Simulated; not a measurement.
Task: CaF2 (fluorite, Fm-3m) is relaxed with DFT-HSE06 with PAW potentials. What lattice parameters of the conventional cell result?

Result: a = 5.468 Å.

Task: Is it a metal or does it have a gap at this level?

Result: A gap of 9.34 eV, indirect.

Measured, for comparison: gap (eV) 11.80 [indirect; temperature not stated; as given in E. Cadelano, G. Cappellini, The European Physical Journal B (2011), arXiv:1107.5962] against 9.34; a (Å) 5.466 [temperature not stated; as given in M. Råsander, M. A. Moram, The Journal of Chemical Physics (2015), arXiv:1505.02379] against 5.468. The calculation is for a static lattice.

The cell was relaxed with HSE06 under the symmetry of its start. The hybrid was solved on a coarse mesh, the path and, where they were found, the r²SCAN edge points; its band edges are the extreme levels among these.

Potentials: the earlier of the program's two PAW sets. The files were generated under PBE; for other functionals the program regenerates the frozen cores, and for LDA and PBEsol the local potential too.
